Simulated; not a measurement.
# AlH₃Cl (doublet): PBE, BLYP, r2SCAN over a scan of the distance Al1–H4 along a hydrogen transfer, cc-pVDZ, part 2 of 3

Gaussian basis; cc-pVDZ, all electrons in the functionals. Earlier steps stand in the parts before.

## 12. BLYP, 1.586 Å

The input, in.yaml:

```yaml
crystal:
  periodic: [false, false, false]
  atoms:
    - {symbol: Al, position_ang: [-1.811149, 0.000000, 0.000000]}
    - {symbol: H, position_ang: [-2.604073, 1.373384, 0.000000]}
    - {symbol: H, position_ang: [-2.604073, -1.373384, 0.000000]}
    - {symbol: H, position_ang: [-0.225302, 0.000000, 0.000000]}
    - {symbol: Cl, position_ang: [1.532851, 0.000000, 0.000000]}
basis:
  gaussian: {orbitals: cc-pVDZ}
magnetization: {spin_polarized: true, initial_magnetization: 1}
hamiltonian: {xc: {name: BLYP}}
```

Run with:

```console
dft run in.yaml --threads 1 --pin off --events-out ev --progress --plain --max-ram 2393MiB
```

The program printed, shortened:

```text
Functional definition: BLYP
  name "BLYP"
  cite "Becke, Phys. Rev. A 38, 3098 (1988) doi:10.1103/PhysRevA.38.3098"
  cite "Lee, Yang & Parr, Phys. Rev. B 37, 785 (1988) doi:10.1103/PhysRevB.37.785"
[...]
506 factors; integrals over basis functions are off by at most 1.6e-3 eV
[...]
mean field -19166.17470424 eV, -704.3439290811 hartree, gradient 1.2e-5 eV, S^2 0.751370; 0 other end points of the search recorded, 0 dependent functions left out
reference -19166.17502432 eV, -704.3439408436 hartree; 17, 16 occupied and 34, 35 virtual orbitals, 506 factors
Total energy: -19166.17502432 eV, -704.3439408436 hartree
```

Run time: 1.5 s. Hardware: 1 thread of Arm Neoverse V1, shared host.

From the report: ⟨S²⟩ of the determinant 0.751 (pure doublet: 0.75).

## 13. BLYP, 1.644 Å

The input, in.yaml:

```yaml
crystal:
  periodic: [false, false, false]
  atoms:
    - {symbol: Al, position_ang: [-1.812044, 0.000000, 0.000000]}
    - {symbol: H, position_ang: [-2.604968, 1.373384, 0.000000]}
    - {symbol: H, position_ang: [-2.604968, -1.373384, 0.000000]}
    - {symbol: H, position_ang: [-0.168044, 0.000000, 0.000000]}
    - {symbol: Cl, position_ang: [1.531956, 0.000000, 0.000000]}
basis:
  gaussian: {orbitals: cc-pVDZ}
magnetization: {spin_polarized: true, initial_magnetization: 1}
hamiltonian: {xc: {name: BLYP}}
```

The command is unchanged.

The program printed, shortened:

```text
Functional definition: BLYP
  name "BLYP"
  cite "Becke, Phys. Rev. A 38, 3098 (1988) doi:10.1103/PhysRevA.38.3098"
  cite "Lee, Yang & Parr, Phys. Rev. B 37, 785 (1988) doi:10.1103/PhysRevB.37.785"
[...]
506 factors; integrals over basis functions are off by at most 1.3e-3 eV
[...]
mean field -19166.24436243 eV, -704.3464889721 hartree, gradient 1.3e-5 eV, S^2 0.751389; 0 other end points of the search recorded, 0 dependent functions left out
reference -19166.24468245 eV, -704.3465007326 hartree; 17, 16 occupied and 34, 35 virtual orbitals, 506 factors
Total energy: -19166.24468245 eV, -704.3465007326 hartree
```

Wall time 1.5 s (1 thread of Arm Neoverse V1, shared host).

From the report: ⟨S²⟩ of the determinant 0.751 (pure doublet: 0.75).

From 1.586 Å: -0.070 eV.

## 14. BLYP, 1.702 Å

The input, in.yaml:

```yaml
crystal:
  periodic: [false, false, false]
  atoms:
    - {symbol: Al, position_ang: [-1.812937, 0.000000, 0.000000]}
    - {symbol: H, position_ang: [-2.605861, 1.373384, 0.000000]}
    - {symbol: H, position_ang: [-2.605861, -1.373384, 0.000000]}
    - {symbol: H, position_ang: [-0.110937, 0.000000, 0.000000]}
    - {symbol: Cl, position_ang: [1.531063, 0.000000, 0.000000]}
basis:
  gaussian: {orbitals: cc-pVDZ}
magnetization: {spin_polarized: true, initial_magnetization: 1}
hamiltonian: {xc: {name: BLYP}}
```

Same command.

The program printed, shortened:

```text
Functional definition: BLYP
  name "BLYP"
  cite "Becke, Phys. Rev. A 38, 3098 (1988) doi:10.1103/PhysRevA.38.3098"
  cite "Lee, Yang & Parr, Phys. Rev. B 37, 785 (1988) doi:10.1103/PhysRevB.37.785"
[...]
506 factors; integrals over basis functions are off by at most 1.1e-3 eV
[...]
mean field -19166.29276650 eV, -704.3482677892 hartree, gradient 1.3e-5 eV, S^2 0.751411; 0 other end points of the search recorded, 0 dependent functions left out
reference -19166.29308641 eV, -704.3482795455 hartree; 17, 16 occupied and 34, 35 virtual orbitals, 506 factors
Total energy: -19166.29308641 eV, -704.3482795455 hartree
```

It took 1.5 s on 1 thread of Arm Neoverse V1, shared host.

From the report: ⟨S²⟩ of the determinant 0.751 (pure doublet: 0.75).

From 1.586 Å: -0.118 eV.

## 15. BLYP, 1.761 Å

The input, in.yaml:

```yaml
crystal:
  periodic: [false, false, false]
  atoms:
    - {symbol: Al, position_ang: [-1.813846, 0.000000, 0.000000]}
    - {symbol: H, position_ang: [-2.606770, 1.373384, 0.000000]}
    - {symbol: H, position_ang: [-2.606770, -1.373384, 0.000000]}
    - {symbol: H, position_ang: [-0.052846, 0.000000, 0.000000]}
    - {symbol: Cl, position_ang: [1.530154, 0.000000, 0.000000]}
basis:
  gaussian: {orbitals: cc-pVDZ}
magnetization: {spin_polarized: true, initial_magnetization: 1}
hamiltonian: {xc: {name: BLYP}}
```

Same command.

The program printed, shortened:

```text
Functional definition: BLYP
  name "BLYP"
  cite "Becke, Phys. Rev. A 38, 3098 (1988) doi:10.1103/PhysRevA.38.3098"
  cite "Lee, Yang & Parr, Phys. Rev. B 37, 785 (1988) doi:10.1103/PhysRevB.37.785"
[...]
506 factors; integrals over basis functions are off by at most 1.0e-3 eV
[...]
mean field -19166.32824281 eV, -704.3495715193 hartree, gradient 1.3e-5 eV, S^2 0.751421; 0 other end points of the search recorded, 0 dependent functions left out
reference -19166.32856250 eV, -704.3495832677 hartree; 17, 16 occupied and 34, 35 virtual orbitals, 506 factors
Total energy: -19166.32856250 eV, -704.3495832677 hartree
```

Wall time 1.4 s (1 thread of Arm Neoverse V1, shared host).

From the report: ⟨S²⟩ of the determinant 0.751 (pure doublet: 0.75).

From 1.586 Å: -0.154 eV.

## 16. BLYP, 1.819 Å

The input, in.yaml:

```yaml
crystal:
  periodic: [false, false, false]
  atoms:
    - {symbol: Al, position_ang: [-1.814739, 0.000000, 0.000000]}
    - {symbol: H, position_ang: [-2.607663, 1.373384, 0.000000]}
    - {symbol: H, position_ang: [-2.607663, -1.373384, 0.000000]}
    - {symbol: H, position_ang: [0.004261, 0.000000, 0.000000]}
    - {symbol: Cl, position_ang: [1.529261, 0.000000, 0.000000]}
basis:
  gaussian: {orbitals: cc-pVDZ}
magnetization: {spin_polarized: true, initial_magnetization: 1}
hamiltonian: {xc: {name: BLYP}}
```

The command is unchanged.

The program printed, shortened:

```text
Functional definition: BLYP
  name "BLYP"
  cite "Becke, Phys. Rev. A 38, 3098 (1988) doi:10.1103/PhysRevA.38.3098"
  cite "Lee, Yang & Parr, Phys. Rev. B 37, 785 (1988) doi:10.1103/PhysRevB.37.785"
[...]
504 factors; integrals over basis functions are off by at most 1.6e-3 eV
[...]
mean field -19166.35365289 eV, -704.3505053225 hartree, gradient 1.3e-5 eV, S^2 0.751409; 0 other end points of the search recorded, 0 dependent functions left out
reference -19166.35397223 eV, -704.3505170583 hartree; 17, 16 occupied and 34, 35 virtual orbitals, 504 factors
Total energy: -19166.35397223 eV, -704.3505170583 hartree
```

Wall time 1.6 s (1 thread of Arm Neoverse V1, shared host).

From the report: ⟨S²⟩ of the determinant 0.751 (pure doublet: 0.75).

From 1.586 Å: -0.179 eV.

## 17. BLYP, 1.877 Å

The input, in.yaml:

```yaml
crystal:
  periodic: [false, false, false]
  atoms:
    - {symbol: Al, position_ang: [-1.815632, 0.000000, 0.000000]}
    - {symbol: H, position_ang: [-2.608556, 1.373384, 0.000000]}
    - {symbol: H, position_ang: [-2.608556, -1.373384, 0.000000]}
    - {symbol: H, position_ang: [0.061368, 0.000000, 0.000000]}
    - {symbol: Cl, position_ang: [1.528368, 0.000000, 0.000000]}
basis:
  gaussian: {orbitals: cc-pVDZ}
magnetization: {spin_polarized: true, initial_magnetization: 1}
hamiltonian: {xc: {name: BLYP}}
```

Launched as before.

The program printed, shortened:

```text
Functional definition: BLYP
  name "BLYP"
  cite "Becke, Phys. Rev. A 38, 3098 (1988) doi:10.1103/PhysRevA.38.3098"
  cite "Lee, Yang & Parr, Phys. Rev. B 37, 785 (1988) doi:10.1103/PhysRevB.37.785"
[...]
504 factors; integrals over basis functions are off by at most 1.3e-3 eV
[...]
mean field -19166.36905891 eV, -704.3510714835 hartree, gradient 1.2e-5 eV, S^2 0.751376; 0 other end points of the search recorded, 0 dependent functions left out
reference -19166.36937778 eV, -704.3510832018 hartree; 17, 16 occupied and 34, 35 virtual orbitals, 504 factors
Total energy: -19166.36937778 eV, -704.3510832018 hartree
```

Wall time 1.5 s (1 thread of Arm Neoverse V1, shared host).

From the report: ⟨S²⟩ of the determinant 0.751 (pure doublet: 0.75).

From 1.586 Å: -0.194 eV.

## 18. BLYP, 1.936 Å

The input, in.yaml:

```yaml
crystal:
  periodic: [false, false, false]
  atoms:
    - {symbol: Al, position_ang: [-1.816541, 0.000000, 0.000000]}
    - {symbol: H, position_ang: [-2.609464, 1.373384, 0.000000]}
    - {symbol: H, position_ang: [-2.609464, -1.373384, 0.000000]}
    - {symbol: H, position_ang: [0.119459, 0.000000, 0.000000]}
    - {symbol: Cl, position_ang: [1.527459, 0.000000, 0.000000]}
basis:
  gaussian: {orbitals: cc-pVDZ}
magnetization: {spin_polarized: true, initial_magnetization: 1}
hamiltonian: {xc: {name: BLYP}}
```

Launched as before.

The program printed, shortened:

```text
Functional definition: BLYP
  name "BLYP"
  cite "Becke, Phys. Rev. A 38, 3098 (1988) doi:10.1103/PhysRevA.38.3098"
  cite "Lee, Yang & Parr, Phys. Rev. B 37, 785 (1988) doi:10.1103/PhysRevB.37.785"
[...]
504 factors; integrals over basis functions are off by at most 1.3e-3 eV
[...]
mean field -19166.36790857 eV, -704.3510292092 hartree, gradient 1.1e-5 eV, S^2 0.751331; 0 other end points of the search recorded, 0 dependent functions left out
reference -19166.36822686 eV, -704.3510409063 hartree; 17, 16 occupied and 34, 35 virtual orbitals, 504 factors
Total energy: -19166.36822686 eV, -704.3510409063 hartree
```

Run time: 1.6 s. Hardware: 1 thread of Arm Neoverse V1, shared host.

From the report: ⟨S²⟩ of the determinant 0.751 (pure doublet: 0.75).

From 1.586 Å: -0.193 eV.

## 19. BLYP, 1.994 Å

The input, in.yaml:

```yaml
crystal:
  periodic: [false, false, false]
  atoms:
    - {symbol: Al, position_ang: [-1.817434, 0.000000, 0.000000]}
    - {symbol: H, position_ang: [-2.610357, 1.373384, 0.000000]}
    - {symbol: H, position_ang: [-2.610357, -1.373384, 0.000000]}
    - {symbol: H, position_ang: [0.176566, 0.000000, 0.000000]}
    - {symbol: Cl, position_ang: [1.526566, 0.000000, 0.000000]}
basis:
  gaussian: {orbitals: cc-pVDZ}
magnetization: {spin_polarized: true, initial_magnetization: 1}
hamiltonian: {xc: {name: BLYP}}
```

The command is unchanged.

The program printed, shortened:

```text
Functional definition: BLYP
  name "BLYP"
  cite "Becke, Phys. Rev. A 38, 3098 (1988) doi:10.1103/PhysRevA.38.3098"
  cite "Lee, Yang & Parr, Phys. Rev. B 37, 785 (1988) doi:10.1103/PhysRevB.37.785"
[...]
506 factors; integrals over basis functions are off by at most 1.0e-3 eV
[...]
mean field -19166.33691616 eV, -704.3498902593 hartree, gradient 9.2e-6 eV, S^2 0.751288; 0 other end points of the search recorded, 0 dependent functions left out
reference -19166.33723387 eV, -704.3499019349 hartree; 17, 16 occupied and 34, 35 virtual orbitals, 506 factors
Total energy: -19166.33723387 eV, -704.3499019349 hartree
```

Wall time 1.6 s (1 thread of Arm Neoverse V1, shared host).

From the report: ⟨S²⟩ of the determinant 0.751 (pure doublet: 0.75).

From 1.586 Å: -0.162 eV.

## 20. r2SCAN, 1.475 Å

The input, in.yaml:

```yaml
crystal:
  periodic: [false, false, false]
  atoms:
    - {symbol: Al, position_ang: [-1.809442, 0.000000, 0.000000]}
    - {symbol: H, position_ang: [-2.602366, 1.373384, 0.000000]}
    - {symbol: H, position_ang: [-2.602366, -1.373384, 0.000000]}
    - {symbol: H, position_ang: [-0.334442, 0.000000, 0.000000]}
    - {symbol: Cl, position_ang: [1.534558, 0.000000, 0.000000]}
basis:
  gaussian: {orbitals: cc-pVDZ}
magnetization: {spin_polarized: true, initial_magnetization: 1}
hamiltonian: {xc: {name: r2SCAN}}
output: {forces: true}
```

The command is unchanged.

The program printed:

```text
Functional definition: r2SCAN
  name "r2SCAN"
  cite "Furness, Kaplan, Ning, Perdew & Sun, J. Phys. Chem. Lett. 11, 8208 (2020) doi:10.1021/acs.jpclett.0c02405"
  cite "Furness, Kaplan, Ning, Perdew & Sun, J. Phys. Chem. Lett. 11, 9248 (2020) doi:10.1021/acs.jpclett.0c03077"
  parent r2scan
  parameter k0 = 0.174
  parameter k1 = 0.065
  parameter a1 = 4.9479
  exchange = r2scan_x(k0 = k0, k1 = k1, a1 = a1)
  correlation = r2scan_c
504 factors; integrals over basis functions are off by at most 2.1e-3 eV
mean field evaluation 1: about -19163.8798 eV, gradient 8.4e0 eV
mean field evaluation 2: about -19164.2847 eV, gradient 4.7e0 eV
mean field evaluation 4: about -19164.4296 eV, gradient 5.0e-1 eV
mean field evaluation 8: about -19164.4308 eV, gradient 1.1e-2 eV
mean field evaluation 16: about -19162.3467 eV, gradient 7.5e0 eV
mean field -19164.43076289 eV, -704.2798404184 hartree, gradient 4.0e-5 eV, S^2 0.753640; 0 other end points of the search recorded, 0 dependent functions left out
the calculation of the forces begins
reference -19164.43077682 eV, -704.2798409304 hartree; 17, 16 occupied and 34, 35 virtual orbitals, 504 factors
Total energy: -19164.43077682 eV, -704.2798409304 hartree
Atom 0 at    -1.809442     0.000000     0.000000 Å, force    -2.882770     0.000000    -0.000000 eV/Å
Atom 1 at    -2.602366     1.373384     0.000000 Å, force     0.090058     0.124418     0.000000 eV/Å
Atom 2 at    -2.602366    -1.373384     0.000000 Å, force     0.090058    -0.124418     0.000000 eV/Å
Atom 3 at    -0.334442     0.000000     0.000000 Å, force     3.060187     0.000000     0.000000 eV/Å
Atom 4 at     1.534558     0.000000     0.000000 Å, force    -0.357533    -0.000000    -0.000000 eV/Å
Dipole moment:    -0.586251    -0.000000    -0.000000 e Å
```

It took 3.8 s on 1 thread of Arm Neoverse V1, shared host.

From the report: ⟨S²⟩ of the determinant 0.754 (pure doublet: 0.75).

## 21. r2SCAN, 1.586 Å

The input, in.yaml:

```yaml
crystal:
  periodic: [false, false, false]
  atoms:
    - {symbol: Al, position_ang: [-1.811149, 0.000000, 0.000000]}
    - {symbol: H, position_ang: [-2.604073, 1.373384, 0.000000]}
    - {symbol: H, position_ang: [-2.604073, -1.373384, 0.000000]}
    - {symbol: H, position_ang: [-0.225302, 0.000000, 0.000000]}
    - {symbol: Cl, position_ang: [1.532851, 0.000000, 0.000000]}
basis:
  gaussian: {orbitals: cc-pVDZ}
magnetization: {spin_polarized: true, initial_magnetization: 1}
hamiltonian: {xc: {name: r2SCAN}}
```

Same command.

The program printed, shortened:

```text
Functional definition: r2SCAN
  name "r2SCAN"
  cite "Furness, Kaplan, Ning, Perdew & Sun, J. Phys. Chem. Lett. 11, 8208 (2020) doi:10.1021/acs.jpclett.0c02405"
  cite "Furness, Kaplan, Ning, Perdew & Sun, J. Phys. Chem. Lett. 11, 9248 (2020) doi:10.1021/acs.jpclett.0c03077"
  parent r2scan
[...]
506 factors; integrals over basis functions are off by at most 1.6e-3 eV
[...]
mean field -19164.68384650 eV, -704.2891410697 hartree, gradient 4.7e-5 eV, S^2 0.753847; 0 other end points of the search recorded, 0 dependent functions left out
reference -19164.68386052 eV, -704.2891415850 hartree; 17, 16 occupied and 34, 35 virtual orbitals, 506 factors
Total energy: -19164.68386052 eV, -704.2891415850 hartree
```

Wall time 3.2 s (1 thread of Arm Neoverse V1, shared host).

From the report: ⟨S²⟩ of the determinant 0.754 (pure doublet: 0.75).

[end of part 2 of 3]
